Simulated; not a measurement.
# CH₂BN: single points with varied inputs

How do the results and run time of CH₂BN respond when the settings are drawn wide?

The runs use an electronic-structure code, Gaussian basis; the settings change from run to run.

## Step 1: The geometry

The structure was relaxed beforehand with PBE0-D4 in a triple-zeta def2 set.

SMILES `B1C=N1`, 5 atoms, charge 0, spin multiplicity 1.

Atoms are counted from 1 here; the program's logs count them from 0.

Bond lengths: B1–C2 1.439 Å, B1–N3 1.431 Å, B1–H4 1.179 Å, C2–N3 1.302 Å, C2–H5 1.086 Å. Angles: C2–B1–N3 54.0°, C2–B1–H4 161.4°, N3–B1–H4 144.6°, B1–C2–N3 62.7°, B1–C2–H5 167.0°, N3–C2–H5 130.3°, B1–N3–C2 63.3°.

## Step 2: B3LYP/aug-cc-pVDZ

Set apart from the defaults: finite nuclei, D4 dispersion, the search for lower states set to off.

Input file in.yaml:

```yaml
crystal:
  periodic: [false, false, false]
  atoms:
    - {symbol: B, position_ang: [-0.670718, -0.126628, -0.276306]}
    - {symbol: C, position_ang: [0.617773, 0.294074, 0.208075]}
    - {symbol: N, position_ang: [0.354932, -0.980919, 0.239668]}
    - {symbol: H, position_ang: [-1.759455, -0.095879, -0.727952]}
    - {symbol: H, position_ang: [1.507367, 0.835651, 0.515115]}
basis:
  gaussian: {orbitals: aug-cc-pVDZ, nuclear_model: gaussian}
hamiltonian: {xc: {name: B3LYP}, dispersion: d4}
scf: {lower_state_search: off}
```

On the command line:

```console
$ dft run in.yaml --threads 2 --pin off --events-out ev --progress --plain --max-ram 4352MiB
```

What it wrote:

```text
Functional definition: B3LYP
  name "B3LYP"
  cite "Stephens, Devlin, Chabalowski & Frisch, J. Phys. Chem. 98, 11623 (1994) doi:10.1021/j100096a001"
  cite "Becke, Phys. Rev. A 38, 3098 (1988) doi:10.1103/PhysRevA.38.3098"
  cite "Lee, Yang & Parr, Phys. Rev. B 37, 785 (1988) doi:10.1103/PhysRevB.37.785"
  cite "Vosko, Wilk & Nusair, Can. J. Phys. 58, 1200 (1980) doi:10.1139/p80-159"
  parameter a0 = 0.2
  parameter ax = 0.72
  parameter ac = 0.81
  exchange = (1 - a0 - ax)*slater_x + ax*b88_x + a0*exact_x
  correlation = (1 - ac)*vwn_rpa_c + ac*lyp_c
these checks for a lower state are left out or cut short: stability, starts, cluster_reference, orbital_swaps, neighbouring_geometries, increment
777 factors; their error is unknown
mean field evaluation 1: about -3229.3405 eV, gradient 4.6e1 eV
mean field evaluation 2: about -3223.5484 eV, gradient 6.7e1 eV
mean field evaluation 4: about -3234.5388 eV, gradient 4.7e0 eV
mean field evaluation 8: about -3234.5886 eV, gradient 1.4e-2 eV
mean field evaluation 16: about -3234.5763 eV, gradient 1.2e-6 eV
mean field -3234.57633925 eV, -118.8684879927 hartree, gradient 1.6e-6 eV, S^2 0.000000; 0 other end points of the search recorded, 0 dependent functions left out
reference -3234.57659769 eV, -118.8684974903 hartree; 10, 10 occupied and 77, 77 virtual orbitals, 777 factors
Total energy: -3234.67003173 eV, -118.8719311279 hartree
Checks for a lower state left out: stability, starts, cluster_reference, orbital_swaps, neighbouring_geometries, increment
```

Wall time 0.5 s (2 threads of Arm Neoverse V2, shared host).

## Step 3: SPW92/def2-TZVPD

Set apart from the defaults: charge -1, multiplicity 2.

in.yaml: that of step 2 with these lines changed.

```diff
@@ -9,4 +9,5 @@
 basis:
-  gaussian: {orbitals: aug-cc-pVDZ, nuclear_model: gaussian}
-hamiltonian: {xc: {name: B3LYP}, dispersion: d4}
-scf: {lower_state_search: off}
+  gaussian: {orbitals: def2-TZVPD}
+total_charge: -1
+magnetization: {spin_polarized: true, initial_magnetization: 1}
+hamiltonian: {xc: {name: SPW92}}
```

Launched as before.

What it wrote:

```text
Functional definition: SPW92
  name "SPW92"
  cite "Dirac, Proc. Camb. Phil. Soc. 26, 376 (1930) doi:10.1017/S0305004100016108"
  cite "Slater, Phys. Rev. 81, 385 (1951) doi:10.1103/PhysRev.81.385"
  cite "Perdew & Wang, Phys. Rev. B 45, 13244 (1992) doi:10.1103/PhysRevB.45.13244"
  exchange = slater_x
  correlation = pw_c
620 factors; their error is unknown
mean field evaluation 1: about -3201.5510 eV, gradient 2.4e1 eV
mean field evaluation 2: about -3170.2279 eV, gradient 7.3e1 eV
mean field evaluation 4: about -3204.2690 eV, gradient 9.4e0 eV
mean field evaluation 8: about -3204.2690 eV, gradient 9.4e0 eV
mean field evaluation 16: about -3204.7291 eV, gradient 3.1e0 eV
mean field evaluation 32: about -3204.3367 eV, gradient 5.1e0 eV
mean field evaluation 64: about -3204.8377 eV, gradient 8.6e-3 eV
a density is far from that of the atoms, so the factors are made again for it
889 factors; integrals over basis functions are off by at most 8.4e-4 eV
mean field -3204.83748762 eV, -117.7756053533 hartree, gradient 3.4e-5 eV, S^2 0.751008; 0 other end points of the search recorded, 0 dependent functions left out
reference -3204.83751787 eV, -117.7756064649 hartree; 11, 10 occupied and 118, 119 virtual orbitals, 889 factors
Total energy: -3204.83751787 eV, -117.7756064649 hartree
```

It took 4.4 s on 2 threads of Arm Neoverse V2, shared host.

⟨S²⟩ 0.751.

## Step 4: wB97X/aug-cc-pVTZ

Set apart from the defaults: high accuracy.

in.yaml: that of step 3 with these lines changed.

```diff
@@ -9,5 +9,5 @@
 basis:
-  gaussian: {orbitals: def2-TZVPD}
-total_charge: -1
-magnetization: {spin_polarized: true, initial_magnetization: 1}
-hamiltonian: {xc: {name: SPW92}}
+  gaussian: {orbitals: aug-cc-pVTZ}
+hamiltonian: {xc: {name: wB97X}}
+accuracy: high
+output: {forces: true}
```

Launched as before.

What it wrote:

```text
Functional definition: wB97X
  name "wB97X"
  cite "Chai & Head-Gordon, J. Chem. Phys. 128, 084106 (2008) doi:10.1063/1.2834918"
  cite "Becke, J. Chem. Phys. 107, 8554 (1997) doi:10.1063/1.475007"
  parameter omega = 0.3/bohr
  parameter cx = 0.157706
  parameter cx1 = 0.726479
  parameter cx2 = 1.04760
  parameter cx3 = -5.70635
  parameter cx4 = 13.2794
  parameter css1 = -4.33879
  parameter css2 = 18.2308
  parameter css3 = -31.7430
  parameter css4 = 17.2901
  parameter cos1 = 2.37031
  parameter cos2 = -11.3995
  parameter cos3 = 6.58405
  parameter cos4 = -3.78132
  # The coefficients of nought are those of the uniform gas.
  exchange = spin_sum(e_x_unif_sr(omega)*poly(b97_u_x, 1 - cx, cx1, cx2, cx3, cx4)) + cx*exact_x_sr(omega)
      + exact_x_lr(omega)
  correlation = spin_sum(e_c_pw_same_spin*poly(b97_u_same, 1, css1, css2, css3, css4))
      + integral(e_c_pw_opposite_spin*poly(b97_u_opposite, 1, cos1, cos2, cos3, cos4))
2675 factors; integrals over basis functions are off by at most 2.7e-9 eV
491 factors; integrals over basis functions are off by at most 1.7e-9 eV
mean field evaluation 1: about -3230.8383 eV, gradient 4.1e1 eV
mean field evaluation 2: about -3231.5048 eV, gradient 3.8e1 eV
mean field evaluation 4: about -3234.3598 eV, gradient 1.9e0 eV
mean field evaluation 8: about -3234.3689 eV, gradient 9.2e-2 eV
mean field evaluation 16: about -3234.3689 eV, gradient 6.8e-6 eV
mean field -3234.36890813 eV, -118.8608650399 hartree, gradient 5.4e-8 eV, S^2 0.000000; 0 other end points of the search recorded, 0 dependent functions left out
the calculation of the forces begins
reference -3234.36890387 eV, -118.8608648834 hartree; 10, 10 occupied and 174, 174 virtual orbitals, 2675 factors
Total energy: -3234.36890387 eV, -118.8608648834 hartree
Atom 0 at    -0.670718    -0.126628    -0.276306 Å, force    -0.038971    -0.036420    -0.012307 eV/Å
Atom 1 at     0.617773     0.294074     0.208075 Å, force     0.097936    -0.008072     0.041892 eV/Å
Atom 2 at     0.354932    -0.980919     0.239668 Å, force    -0.005896     0.102489    -0.013737 eV/Å
Atom 3 at    -1.759455    -0.095879    -0.727952 Å, force     0.036605     0.002241     0.014839 eV/Å
Atom 4 at     1.507367     0.835651     0.515115 Å, force    -0.089673    -0.060238    -0.030687 eV/Å
Dipole moment:     0.020220     0.370502    -0.032284 e Å
```

Wall time 22 s (2 threads of Arm Neoverse V2, shared host); peak memory 0.97 GiB.

Largest force 0.112 eV/Å, dipole 1.79 D.

## Step 5: PBE0/def2-TZVPP

This run has coordinates scaled by 0.92, a point charge of -1.00 e beside it.

Input file in.yaml:

```yaml
crystal:
  periodic: [false, false, false]
  atoms:
    - {symbol: B, position_ang: [-0.617060, -0.116498, -0.254201]}
    - {symbol: C, position_ang: [0.568351, 0.270548, 0.191429]}
    - {symbol: N, position_ang: [0.326537, -0.902445, 0.220494]}
    - {symbol: H, position_ang: [-1.618698, -0.088209, -0.669716]}
    - {symbol: H, position_ang: [1.386778, 0.768799, 0.473906]}
basis:
  gaussian: {orbitals: def2-TZVPP, point_charges: [{charge: -1.00, position_ang: [5.753, -0.328, 0.195]}]}
hamiltonian: {xc: {name: PBE0}}
output: {forces: true}
```

Same command.

What it wrote:

```text
Functional definition: PBE0
  name "PBE0"
  cite "Adamo & Barone, J. Chem. Phys. 110, 6158 (1999) doi:10.1063/1.478522"
  cite "Perdew, Burke & Ernzerhof, Phys. Rev. Lett. 77, 3865 (1996) doi:10.1103/PhysRevLett.77.3865"
  parent pbe
  parameter a = 0.25
  parameter kappa = 0.804
  parameter beta = 0.06672455060314922
  exchange = (1 - a)*pbe_x(kappa = kappa, mu = beta*pi^2/3) + a*exact_x
  correlation = pbe_c(beta = beta)
622 factors; their error is unknown
mean field evaluation 1: about -3224.9058 eV, gradient 5.0e1 eV
mean field evaluation 2: about -3223.3038 eV, gradient 5.6e1 eV
mean field evaluation 4: about -3230.1389 eV, gradient 3.3e0 eV
mean field evaluation 8: about -3230.1620 eV, gradient 7.1e-3 eV
mean field evaluation 16: about -3230.1668 eV, gradient 1.1e-5 eV
mean field -3230.16680879 eV, -118.7064407372 hartree, gradient 1.1e-5 eV, S^2 0.000000; 0 other end points of the search recorded, 0 dependent functions left out
the calculation of the forces begins
reference -3230.16683391 eV, -118.7064416604 hartree; 10, 10 occupied and 111, 111 virtual orbitals, 622 factors
Total energy: -3230.16683391 eV, -118.7064416604 hartree
Atom 0 at    -0.617060    -0.116498    -0.254201 Å, force    -5.093682     1.189353    -2.269086 eV/Å
Atom 1 at     0.568351     0.270548     0.191429 Å, force     3.393795     7.046100     0.604642 eV/Å
Atom 2 at     0.326537    -0.902445     0.220494 Å, force     1.442389   -10.329490     1.797684 eV/Å
Atom 3 at    -1.618698    -0.088209    -0.669716 Å, force    -2.901492     0.024071    -1.187029 eV/Å
Atom 4 at     1.386778     0.768799     0.473906 Å, force     3.202644     2.021195     1.053490 eV/Å
Dipole moment:     0.179924     0.329406     0.007153 e Å
```

Wall time 1.1 s (2 threads of Arm Neoverse V2, shared host).

Largest force 10.584 eV/Å, dipole 1.80 D.

## Step 6: HSE06/6-31G*

This run has D3(BJ) with three-body dispersion.

Input file in.yaml:

```yaml
crystal:
  periodic: [false, false, false]
  atoms:
    - {symbol: B, position_ang: [-0.670718, -0.126628, -0.276306]}
    - {symbol: C, position_ang: [0.617773, 0.294074, 0.208075]}
    - {symbol: N, position_ang: [0.354932, -0.980919, 0.239668]}
    - {symbol: H, position_ang: [-1.759455, -0.095879, -0.727952]}
    - {symbol: H, position_ang: [1.507367, 0.835651, 0.515115]}
basis:
  gaussian: {orbitals: "6-31G*"}
hamiltonian: {xc: {name: HSE06}, dispersion: d3bjatm}
output: {forces: true}
```

The command is unchanged.

What it wrote:

```text
Functional definition: HSE06
  name "HSE06"
  cite "Heyd, Scuseria & Ernzerhof, J. Chem. Phys. 118, 8207 (2003) doi:10.1063/1.1564060"
  cite "Krukau, Vydrov, Izmaylov & Scuseria, J. Chem. Phys. 125, 224106 (2006) doi:10.1063/1.2404663"
  cite "Heyd & Scuseria, J. Chem. Phys. 120, 7274 (2004) doi:10.1063/1.1668634"
  cite "Ernzerhof & Perdew, J. Chem. Phys. 109, 3313 (1998) doi:10.1063/1.476928"
  cite "Perdew, Burke & Ernzerhof, Phys. Rev. Lett. 77, 3865 (1996) doi:10.1103/PhysRevLett.77.3865"
  parent pbe
  parameter a = 0.25
  parameter omega = 0.11/bohr
  # The whole range is PBE's own exchange, as in plane waves. The composition of these papers is wPBEh.
  exchange = pbe_x - a*pbe_x_sr(omega) + a*exact_x_sr(omega)
  correlation = pbe_c
485 factors; integrals over basis functions are off by at most 1.4e-3 eV
57 factors; integrals over basis functions are off by at most 2.6e-7 eV
mean field evaluation 1: about -3226.9858 eV, gradient 3.5e1 eV
mean field evaluation 2: about -3224.2424 eV, gradient 4.9e1 eV
mean field evaluation 4: about -3229.8621 eV, gradient 2.2e0 eV
mean field evaluation 8: about -3229.8717 eV, gradient 1.4e-2 eV
mean field -3229.87166273 eV, -118.6955943196 hartree, gradient 2.3e-5 eV, S^2 0.000000; 0 other end points of the search recorded, 0 dependent functions left out
the calculation of the forces begins
reference -3229.87168116 eV, -118.6955949972 hartree; 10, 10 occupied and 39, 39 virtual orbitals, 485 factors
Total energy: -3229.90816142 eV, -118.6969356217 hartree
Atom 0 at    -0.670718    -0.126628    -0.276306 Å, force    -0.155986     0.120228    -0.077662 eV/Å
Atom 1 at     0.617773     0.294074     0.208075 Å, force     0.041552     0.423462    -0.028675 eV/Å
Atom 2 at     0.354932    -0.980919     0.239668 Å, force     0.114909    -0.581209     0.110978 eV/Å
Atom 3 at    -1.759455    -0.095879    -0.727952 Å, force    -0.096207     0.006965    -0.040365 eV/Å
Atom 4 at     1.507367     0.835651     0.515115 Å, force     0.095731     0.030554     0.035723 eV/Å
Dipole moment:     0.038421     0.342946    -0.021772 e Å
```

It took 0.55 s on 2 threads of Arm Neoverse V2, shared host.

Largest force 0.603 eV/Å, dipole 1.66 D.

[end of part 1 of 2]
